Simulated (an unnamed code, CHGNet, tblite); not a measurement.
**Ladder of methods for the lattice parameter a of tetradymite Bi2Te3**

Reference value: 4.386 Å (measured, temperature not stated, no zero-point or thermal correction; as tabulated in Luo et al. (2012), arXiv:1308.1523).

| level (code) | value (Å) |
|---|---|
| GFN2-xTB (tblite) | 4.274 |
| CHGNet 0.3.0 | 4.427 |
| LDA (unnamed code) | 4.353 |
| PBE (unnamed code) | 4.448 |
| RPBE (unnamed code) | [?] |
| PBE-D3(BJ) (unnamed code) | 4.387 |
| PBEsol-D3(BJ) (unnamed code) | [?] |
| rVV10 (unnamed code) | [?] |
| r²SCAN (unnamed code) | 4.419 |
| r²SCAN-D4 (unnamed code) | 4.401 |
| r²SCAN+rVV10 (unnamed code) | [?] |
| HSE06 (unnamed code) | 4.391 |

Complete the blanks.


- RPBE (unnamed code), value (Å): 4.486
- PBEsol-D3(BJ) (unnamed code), value (Å): 4.315
- rVV10 (unnamed code), value (Å): 4.491
- r²SCAN+rVV10 (unnamed code), value (Å): 4.394

Differences against the reference: GFN2-xTB -2.55 %, CHGNet 0.3.0 +0.93 %, LDA -0.75 %, PBE +1.41 %, RPBE +2.28 %, PBE-D3(BJ) +0.02 %, PBEsol-D3(BJ) -1.62 %, rVV10 +2.39 %, r²SCAN +0.75 %, r²SCAN-D4 +0.34 %, r²SCAN+rVV10 +0.18 %, HSE06 +0.11 %.

Leaving aside GFN2-xTB (doubt noted below), CHGNet 0.3.0 (doubt noted below): The reference's temperature isn't stated, so close values are not ranked against it. Off by more than 1.25 %, or 1.75 % on the side where a correction would as a rule narrow the miss (bounds picked here): rVV10 (+2.39 %), RPBE (+2.28 %), PBE (+1.41 %).

The measured value isn't corrected to a static lattice, so vibrations enter the comparison.  Density-functional levels without +SOC have no spin–orbit coupling. GFN2-xTB: the cell is longer along c (33.2 Å) and narrower in the plane than most of the first-principles ones. CHGNet 0.3.0: the layers have drifted far apart (c is 37.6 Å, against 32.1 Å under PBE), so its a is that of weakly bound layers. GFN2-xTB: the method was fitted mainly to molecules. GFN2-xTB: the run uses a supercell at the zone centre in place of a k mesh. CHGNet 0.3.0: the cell moved over 20 % in volume from its start. LDA: LDA has no dispersion term either, though it tends to give short spacings of layers, chains or molecules. PBE, RPBE, r²SCAN, HSE06: the relaxed cell of this layered solid lies over 5 % above the published volume, where the minimum can be shallow. RPBE: the layers have drifted far apart (c is 39.1 Å, against 32.1 Å under PBE), so its a is that of almost unbound layers. PBE, RPBE, r²SCAN, HSE06: the cell comes from a level without a dispersion term, which matters for the spacing of layers, chains or molecules. Cutoffs and k meshes differ between the levels. The unnamed code's density-functional and Hartree–Fock values are scalar-relativistic unless marked +SOC, with PAW data made under PBE.

Machine-learned potentials (CHGNet 0.3.0) are trained on DFT data: a solid inside that data is no test of them.

Differences are worked out from the printed values.
